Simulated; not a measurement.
# HO+ (singlet): correlated methods under varied settings at distance O1–H2 = 0.916 Å

Aim: run HO+ (singlet) at one geometry under a spread of methods and options, and see what each costs and gives.

Program: an electronic-structure code, Gaussian basis. Level of theory: the settings change from run to run. These are calculated values, not measurements.

14 further runs of the same task are left out: 1 for a mislabelled method, 3 for a known fault of the program, 8 that didn't finish, 2 set aside as unsound or not needed.

## (1) The system

The geometry derives from a PBE0/def2-TZVP stationary point (not a proven minimum). One bond is set to the value named and the two fragments are kept rigid.

2 atoms, charge 1, spin multiplicity 1.

Atoms are counted from 1 here; the program's logs count them from 0.

Bond lengths: O1–H2 0.916 Å.

## (2) MP2 on RHF/aug-cc-pVDZ

Contents of in.yaml:

```yaml
crystal:
  periodic: [false, false, false]
  atoms:
    - {symbol: O, position_ang: [0.000000, 0.000000, 0.000000]}
    - {symbol: H, position_ang: [0.000000, 0.000000, 0.916000]}
basis:
  gaussian: {orbitals: aug-cc-pVDZ, point_charges: [{charge: 1.00, position_ang: [4.912, 0.321, -0.645]}]}
total_charge: 1
magnetization: {spin_polarized: false}
correlation: {method: mp2, electrons: outside_noble_gas}
output: {forces: true}
```

Started as:

```bash
dft run in.yaml --threads 1 --pin off --events-out ev --progress --plain --max-ram 2393MiB
```

The program printed:

```text
Functional definition: HF
  name "HF"
  cite "Fock, Z. Phys. 61, 126 (1930) doi:10.1007/BF01340294"
  parent pbe
  exchange = exact_x
  correlation = 0
302 factors; integrals over basis functions are off by at most 8.2e-4 eV
mean field evaluation 1: about -2033.1607 eV, gradient 1.8e1 eV
mean field evaluation 2: about -2033.1595 eV, gradient 1.8e1 eV
mean field evaluation 4: about -2033.6865 eV, gradient 5.6e-1 eV
mean field evaluation 8: about -2033.6873 eV, gradient 4.1e-3 eV
mean field evaluation 16: about -2033.6819 eV, gradient 3.4e-1 eV
mean field evaluation 32: about -2033.6204 eV, gradient 1.6e-2 eV
mean field -2033.68734791 eV, -74.7366315529 hartree, gradient 8.1e-7 eV, S^2 0.000000; 5 other end points of the search recorded, 0 dependent functions left out; unrestricted orbitals would lower it
mean field evaluation 64: about -2036.2582 eV, gradient 1.1e-1 eV
unrestricted determinant -2036.25722111 eV, -74.8310726510 hartree, S^2 1.0072
1 core orbitals not correlated: weight in the atoms' cores, before any rotation towards them, 1.000 or more for the frozen orbitals, at most 0.000 for the correlated occupied ones
reference -2033.68734791 eV, -74.7366315529 hartree; 3, 3 occupied and 28, 28 virtual orbitals, 302 factors
second order -3.44426313 eV of doubles, -0.00000000 eV of singles
the calculation of the forces begins
Total energy: -2037.13161104 eV, -74.8632058882 hartree
Atom 0 at     0.000000     0.000000     0.000000 Å, force    -0.264150    -0.017262    -6.039424 eV/Å
Atom 1 at     0.000000     0.000000     0.916000 Å, force    -0.258525    -0.016895     6.156267 eV/Å
Dipole moment:    -0.018540    -0.001212     0.378033 e Å
```

Run time: 0.64 s. Hardware: 1 thread of Intel Xeon at 2.50GHz, shared host.

## (3) CASCI(4,7)/6-31++G**

Contents of in.yaml:

```yaml
crystal:
  periodic: [false, false, false]
  atoms:
    - {symbol: O, position_ang: [0.000000, 0.000000, 0.000000]}
    - {symbol: H, position_ang: [0.000000, 0.000000, 0.916000]}
basis:
  gaussian: {orbitals: "6-31++G**"}
total_charge: 1
hamiltonian: {pseudopotentials: {relativity: none}}
correlation: {active_space: {window: {electrons: 4, orbitals: 7}, fixed_orbitals: true, states: [{multiplicity: 1, weights: [1, 1]}, {multiplicity: 3, weights: [1]}]}}
scf: {lower_state_search: light}
output: {forces: true}
```

Same command.

The program printed (excerpt; [...] marks lines left out):

```text
Functional definition: HF
  name "HF"
  cite "Fock, Z. Phys. 61, 126 (1930) doi:10.1007/BF01340294"
  parent pbe
[...]
347 factors; integrals over basis functions are off by at most 2.3e-7 eV
[...]
mean field -2036.20905718 eV, -74.8293026593 hartree, gradient 4.5e-6 eV, S^2 0.000000; 2 other end points of the search recorded, 0 dependent functions left out
reference -2036.20905718 eV, -74.8293026593 hartree; 4, 4 occupied and 21, 21 virtual orbitals, 347 factors
state -2036.98237207 eV, -74.8577214573 hartree
state -2036.94824450 eV, -74.8564672921 hartree
state -2039.15562345 eV, -74.9375869724 hartree
[...]
Total energy: -2037.69541334 eV, -74.8839252406 hartree
Atom 0 at     0.000000     0.000000     0.000000 Å, force    -0.000000    -0.000000    -5.589499 eV/Å
Atom 1 at     0.000000     0.000000     0.916000 Å, force     0.000000     0.000000     5.589499 eV/Å
Dipole moment:    -0.000000     0.000000     0.376015 e Å
```

Wall time 0.37 s (1 thread of Intel Xeon at 2.50GHz, shared host).

From the report: 113 determinants; active occupations (of the averaged states) 2.00, 1.15, 0.85, 0.00, 0.00, 0.00, 0.00.

## (4) BCCD on RHF/def2-SVPD

Contents of in.yaml:

```yaml
crystal:
  periodic: [false, false, false]
  atoms:
    - {symbol: O, position_ang: [0.000000, 0.000000, 0.000000]}
    - {symbol: H, position_ang: [0.000000, 0.000000, 0.916000]}
basis:
  gaussian: {orbitals: def2-SVPD}
total_charge: 1
magnetization: {spin_polarized: false}
correlation: {method: bccd, electrons: outside_noble_gas, diis_vectors: 12}
output: {forces: true}
```

Launched as before.

The program printed (excerpt; [...] marks lines left out):

```text
Functional definition: HF
  name "HF"
  cite "Fock, Z. Phys. 61, 126 (1930) doi:10.1007/BF01340294"
  parent pbe
[...]
300 factors; integrals over basis functions are off by at most 1.1e-3 eV
[...]
mean field -2034.48033170 eV, -74.7657731696 hartree, gradient 5.3e-6 eV, S^2 0.000000; 2 other end points of the search recorded, 0 dependent functions left out; unrestricted orbitals would lower it
[...]
unrestricted determinant -2037.08413614 eV, -74.8614612179 hartree, S^2 1.0067
1 core orbitals not correlated: weight in the atoms' cores, before any rotation towards them, 1.000 or more for the frozen orbitals, at most 0.000 for the correlated occupied ones
reference -2034.48033170 eV, -74.7657731696 hartree; 3, 3 occupied and 27, 27 virtual orbitals, 300 factors
second order -3.39136539 eV of doubles, -0.00000000 eV of singles
cycle   1  -3.87101981 eV  change   -4.8e-1 eV  update   4.8e-2
[...]
cycle  12  -4.36178015 eV  change    7.1e-6 eV  update   3.8e-6
[...]
Total energy: -2038.84211185 eV, -74.9260656335 hartree
Atom 0 at     0.000000     0.000000     0.000000 Å, force    -0.000000     0.000000    -6.120207 eV/Å
Atom 1 at     0.000000     0.000000     0.916000 Å, force     0.000000    -0.000000     6.120206 eV/Å
Dipole moment:     0.000000    -0.000000     0.370518 e Å
```

Run time: 1.5 s. Hardware: 1 thread of Intel Xeon at 2.50GHz, shared host.

From the report: correlation -4.3618 eV; largest double amplitude 0.41.

## (5) CCSDT(Q) on UHF/STO-3G

Contents of in.yaml:

```yaml
crystal:
  periodic: [false, false, false]
  atoms:
    - {symbol: O, position_ang: [0.000000, 0.000000, 0.000000]}
    - {symbol: H, position_ang: [0.000000, 0.000000, 0.916000]}
basis:
  gaussian: {orbitals: STO-3G, fitting: {mean_field: def2-universal-jkfit}}
total_charge: 1
magnetization: {spin_polarized: true, initial_magnetization: 0}
correlation: {method: ccsdt_q, electrons: outside_noble_gas}
accuracy: high
scf: {omitted_lower_state_checks: [cluster_reference]}
```

The command is unchanged.

The program printed (excerpt; [...] marks lines left out):

```text
Functional definition: HF
  name "HF"
  cite "Fock, Z. Phys. 61, 126 (1930) doi:10.1007/BF01340294"
  parent pbe
[...]
95 factors; integrals over basis functions are off by at most 5.1e-3 eV
[...]
mean field -2012.77375462 eV, -73.9680711754 hartree, gradient 1.5e-8 eV, S^2 1.000000; 8 other end points of the search recorded, 0 dependent functions left out
1 core orbitals not correlated: weight in the atoms' cores, before any rotation towards them, 1.000 or more for the frozen orbitals, at most 0.000 for the correlated occupied ones
reference -2012.77375462 eV, -73.9680711754 hartree; 3, 3 occupied and 2, 2 virtual orbitals, 95 factors
second order -0.32700407 eV of doubles, -0.00000000 eV of singles
cycle   1  -0.45763846 eV  change   -1.3e-1 eV  update   3.7e-2
[...]
cycle  23  -1.82027789 eV  change   5.3e-12 eV  update  1.1e-11
perturbative correction 0.00965572 eV, 0.0003548411 hartree
WARN: the results are in doubt because among natural orbitals full CI differs from the method by +2.741 eV
Total energy: -2014.58437679 eV, -74.0346103129 hartree
In doubt: among natural orbitals full CI differs from the method by +2.741 eV
Checks for a lower state left out: cluster_reference
```

Run time: 2.5 s. Hardware: 1 thread of Intel Xeon at 2.50GHz, shared host.

From the report: ⟨S²⟩ of the determinant 1.000 (pure singlet: 0.00); correlation -1.8106 eV; T1 0.004; largest double amplitude 1.01. The determinant is far from a pure spin state, so its energy mixes those of several spin states (harmless only where they are near-degenerate, as at dissociation). Mind the lines of doubt at the end of the log.

## (6) CCSD(T) on RHF/def2-SVP

Contents of in.yaml:

```yaml
crystal:
  periodic: [false, false, false]
  atoms:
    - {symbol: O, position_ang: [0.000000, 0.000000, 0.000000]}
    - {symbol: H, position_ang: [0.000000, 0.000000, 0.916000]}
basis:
  gaussian: {orbitals: def2-SVP}
total_charge: 1
magnetization: {spin_polarized: false}
correlation: {method: ccsd_t, electrons: valence}
scf: {lower_state_search: off}
```

Launched as before.

The program printed (excerpt; [...] marks lines left out):

```text
Functional definition: HF
  name "HF"
  cite "Fock, Z. Phys. 61, 126 (1930) doi:10.1007/BF01340294"
  parent pbe
[...]
181 factors; integrals over basis functions are off by at most 8.2e-4 eV
[...]
mean field -2034.42099766 eV, -74.7635926840 hartree, gradient 2.8e-6 eV, S^2 0.000000; 0 other end points of the search recorded, 0 dependent functions left out
1 core orbitals not correlated: weight in the atoms' cores, before any rotation towards them, 1.000 or more for the frozen orbitals, at most 0.000 for the correlated occupied ones
reference -2034.42099766 eV, -74.7635926840 hartree; 3, 3 occupied and 15, 15 virtual orbitals, 181 factors
second order -3.30389711 eV of doubles, -0.00000000 eV of singles
cycle   1  -3.77604011 eV  change   -4.7e-1 eV  update   4.6e-2
[...]
cycle  13  -4.26555265 eV  change   -3.0e-7 eV  update   2.9e-7
perturbative correction -0.23981233 eV, -0.0088129404 hartree
Total energy: -2038.92636263 eV, -74.9291617929 hartree
Checks for a lower state left out: stability, starts, cluster_reference, orbital_swaps, neighbouring_geometries, increment
```

Run time: 0.43 s. Hardware: 1 thread of Intel Xeon at 2.50GHz, shared host.

From the report: correlation -4.5054 eV; T1 0.005; largest double amplitude 0.43.

## (7) BCCD/cc-pVTZ

Contents of in.yaml:

```yaml
crystal:
  periodic: [false, false, false]
  atoms:
    - {symbol: O, position_ang: [0.000000, 0.000000, 0.000000]}
    - {symbol: H, position_ang: [0.000000, 0.000000, 0.916000]}
basis:
  gaussian: {orbitals: cc-pVTZ}
total_charge: 1
magnetization: {spin_polarized: false}
hamiltonian: {xc: {name: B3LYP}}
correlation: {method: bccd, electrons: valence, diis_vectors: 1}
output: {forces: true}
```

Same command.

The program printed (excerpt; [...] marks lines left out):

```text
Functional definition: B3LYP
  name "B3LYP"
  cite "Stephens, Devlin, Chabalowski & Frisch, J. Phys. Chem. 98, 11623 (1994) doi:10.1021/j100096a001"
  cite "Becke, Phys. Rev. A 38, 3098 (1988) doi:10.1103/PhysRevA.38.3098"
  cite "Lee, Yang & Parr, Phys. Rev. B 37, 785 (1988) doi:10.1103/PhysRevB.37.785"
  cite "Vosko, Wilk & Nusair, Can. J. Phys. 58, 1200 (1980) doi:10.1139/p80-159"
[...]
258 factors; integrals over basis functions are off by at most 1.2e-3 eV
[...]
mean field -2045.17874339 eV, -75.1589325476 hartree, gradient 2.0e-6 eV, S^2 0.000000; 0 other end points of the search recorded, 0 dependent functions left out; unrestricted orbitals would lower it
[...]
unrestricted determinant -2039.64041773 eV, -74.9554028335 hartree, S^2 1.0078
1 core orbitals not correlated: weight in the atoms' cores, before any rotation towards them, 1.000 or more for the frozen orbitals, at most 0.000 for the correlated occupied ones
reference -2036.85003259 eV, -74.8528580712 hartree; 3, 3 occupied and 40, 40 virtual orbitals, 258 factors
second order -4.54757142 eV of doubles, -0.11275159 eV of singles
cycle   1  -5.05671453 eV  change   -4.0e-1 eV  update   4.3e-2
[...]
cycle  42  -5.48753751 eV  change   -4.8e-6 eV  update   8.5e-7
[...]
Total energy: -2042.33757010 eV, -75.0545213550 hartree
Atom 0 at     0.000000     0.000000     0.000000 Å, force     0.000000     0.000000    -5.750284 eV/Å
Atom 1 at     0.000000     0.000000     0.916000 Å, force    -0.000000    -0.000000     5.750284 eV/Å
Dipole moment:    -0.000000    -0.000000     0.370599 e Å
```

Run time: 3.7 s. Hardware: 1 thread of Intel Xeon at 2.50GHz, shared host.

From the report: correlation -5.4875 eV; largest double amplitude 0.35.

## (8) NEVPT2(2,8)/6-31G*

Contents of in.yaml:

```yaml
crystal:
  periodic: [false, false, false]
  atoms:
    - {symbol: O, position_ang: [0.000000, 0.000000, 0.000000]}
    - {symbol: H, position_ang: [0.000000, 0.000000, 0.916000]}
basis:
  gaussian: {orbitals: "6-31G*"}
total_charge: 1
correlation: {method: sc_nevpt2, electrons: all, active_space: {window: {electrons: 2, orbitals: 8}}}
scf: {lower_state_search: off}
```

The command is unchanged.

The program printed (excerpt; [...] marks lines left out):

```text
Functional definition: HF
  name "HF"
  cite "Fock, Z. Phys. 61, 126 (1930) doi:10.1007/BF01340294"
  parent pbe
[...]
157 factors; integrals over basis functions are off by at most 6.5e-4 eV
[...]
mean field -2035.99730213 eV, -74.8215208046 hartree, gradient 1.8e-6 eV, S^2 0.000000; 0 other end points of the search recorded, 0 dependent functions left out
reference -2035.99730213 eV, -74.8215208046 hartree; 4, 4 occupied and 13, 13 virtual orbitals, 157 factors
state -2037.41616817 eV, -74.8736631700 hartree
state -2037.41616817 eV, -74.8736631700 hartree; corrected -2040.06397431 eV, -74.9709682509 hartree
WARN: 2 active orbitals are nearly empty or full. The corrections depend on them more than the energy does, and are more stable in an active space without them
Total energy: -2040.06397431 eV, -74.9709682509 hartree
Checks for a lower state left out: stability, starts, cluster_reference, orbital_swaps, neighbouring_geometries, increment
```

It took 0.63 s on 1 thread of Intel Xeon at 2.50GHz, shared host.

From the report: 24 determinants; active occupations 1.00, 1.00, 0.00, 0.00, 0.00, 0.00, 0.00, 0.00. The report marks this result as in doubt.

## (9) BCCD on UHF/6-31G*

Contents of in.yaml:

```yaml
crystal:
  periodic: [false, false, false]
  atoms:
    - {symbol: O, position_ang: [0.000000, 0.000000, 0.000000]}
    - {symbol: H, position_ang: [0.000000, 0.000000, 0.916000]}
basis:
  gaussian: {orbitals: "6-31G*"}
total_charge: 1
magnetization: {spin_polarized: true, initial_magnetization: 0}
correlation: {method: bccd, electrons: valence}
```

The command is unchanged.

The program printed (excerpt; [...] marks lines left out):

```text
Functional definition: HF
  name "HF"
  cite "Fock, Z. Phys. 61, 126 (1930) doi:10.1007/BF01340294"
  parent pbe
[...]
157 factors; integrals over basis functions are off by at most 6.5e-4 eV
[...]
mean field -2038.58643950 eV, -74.9166698480 hartree, gradient 2.3e-6 eV, S^2 1.006360; 11 other end points of the search recorded, 0 dependent functions left out
determinant -2038.58643950 eV, -74.9166698480 hartree, with singles and doubles -2042.13320901 eV, -75.0470112234 hartree
determinant -2035.99730213 eV, -74.8215208046 hartree, with singles and doubles -2039.88542336 eV, -74.9644066245 hartree
determinant -2034.44048325 eV, -74.7643087661 hartree, with singles and doubles -2037.92043131 eV, -74.8921944985 hartree
1 core orbitals not correlated: weight in the atoms' cores, before any rotation towards them, 1.000 or more for the frozen orbitals, at most 0.000 for the correlated occupied ones
reference -2038.58643950 eV, -74.9166698480 hartree; 3, 3 occupied and 13, 13 virtual orbitals, 157 factors
second order -2.54911017 eV of doubles, -0.00000000 eV of singles
cycle   1  -3.54749010 eV  change   -7.2e-4 eV  update   4.0e-3
[...]
cycle  10  -3.58235532 eV  change    8.7e-7 eV  update   5.2e-7
WARN: the results are in doubt because among natural orbitals full CI differs from the method by +2.337 eV
Total energy: -2042.16879482 eV, -75.0483189778 hartree
In doubt: among natural orbitals full CI differs from the method by +2.337 eV
```

Wall time 1.9 s (1 thread of Intel Xeon at 2.50GHz, shared host).

From the report: ⟨S²⟩ of the determinant 1.006 (pure singlet: 0.00); correlation -3.5824 eV; largest double amplitude 0.47. The determinant is far from a pure spin state, so its energy mixes those of several spin states (harmless only where they are near-degenerate, as at dissociation). The program marks this result as in doubt; its last lines say why.

## (10) CCSDT(Q)/B on RHF/pcseg-2

Contents of in.yaml:

```yaml
crystal:
  periodic: [false, false, false]
  atoms:
    - {symbol: O, position_ang: [0.000000, 0.000000, 0.000000]}
    - {symbol: H, position_ang: [0.000000, 0.000000, 0.916000]}
basis:
  gaussian: {orbitals: pcseg-2}
total_charge: 1
magnetization: {spin_polarized: false}
correlation: {method: ccsdt_q_b, electrons: outside_noble_gas}
accuracy: high
```

Launched as before.

The program printed (excerpt; [...] marks lines left out):

```text
Functional definition: HF
  name "HF"
  cite "Fock, Z. Phys. 61, 126 (1930) doi:10.1007/BF01340294"
  parent pbe
[...]
595 factors; integrals over basis functions are off by at most 3.4e-9 eV
[...]
mean field -2036.98270774 eV, -74.8577337931 hartree, gradient 5.9e-9 eV, S^2 0.000000; 2 other end points of the search recorded, 0 dependent functions left out; unrestricted orbitals would lower it
unrestricted determinant -2039.61761374 eV, -74.9545648023 hartree, S^2 1.0078
1 core orbitals not correlated: weight in the atoms' cores, before any rotation towards them, 1.000 or more for the frozen orbitals, at most 0.000 for the correlated occupied ones
reference -2036.98270774 eV, -74.8577337931 hartree; 3, 3 occupied and 40, 40 virtual orbitals, 595 factors
second order -4.28192776 eV of doubles, -0.00000000 eV of singles
cycle   1  -4.76111839 eV  change   -4.8e-1 eV  update   4.9e-2
[...]
cycle  26  -5.76496238 eV  change   1.9e-10 eV  update  2.9e-10
perturbative correction -0.02125556 eV, -0.0007811274 hartree
WARN: these amplitudes may be one of several solutions (largest doubles amplitude 0.95, level shift 0.00 eV)
Total energy: -2042.76892569 eV, -75.0703733804 hartree
```

Wall time 16 s (1 thread of Intel Xeon at 2.50GHz, shared host).

From the report: correlation -5.7862 eV; T1 0.006; largest double amplitude 0.95. The report flags that the cluster equations may have other roots.

## (11) The runs in one table

 † marks a result that the program doubts.

| level | correlated | functions | energy (eV) | time |
| --- | --- | --- | --- | --- |
| MP2 on RHF/aug-cc-pVDZ (beside a point charge) | outside noble gas | 32 | -2037.1316 | 0.64 s |
| CASCI(4,7)/6-31++G** (mean of several states) |  | 25 | -2037.6954 | 0.37 s |
| BCCD on RHF/def2-SVPD | outside noble gas | 31 | -2038.8421 | 1.5 s |
| CCSDT(Q) on UHF/STO-3G † | outside noble gas | 6 | -2014.5844 | 2.5 s |
| CCSD(T) on RHF/def2-SVP | valence | 19 | -2038.9264 | 0.43 s |
| BCCD/cc-pVTZ (on B3LYP orbitals) | valence | 44 | -2042.3376 | 3.7 s |
| NEVPT2(2,8)/6-31G* † | all | 17 | -2040.0640 | 0.63 s |
| BCCD on UHF/6-31G* † | valence | 17 | -2042.1688 | 1.9 s |
| CCSDT(Q)/B on RHF/pcseg-2 † | outside noble gas | 44 | -2042.7689 | 16 s |

## (12) Summary of results

```
quantity                                                  value
    runs                                                      9
quickest  CASCI(4,7)/6-31++G** (mean of several states), 0.37 s
 slowest                      CCSDT(Q)/B on RHF/pcseg-2 †, 16 s
```

Total energies in different bases, with other cores or another treatment of relativity can't be set against each other. CCSDT(Q)/B on RHF/pcseg-2 † took 42 times as long as CASCI(4,7)/6-31++G** (mean of several states); the jobs differ in more than the method.
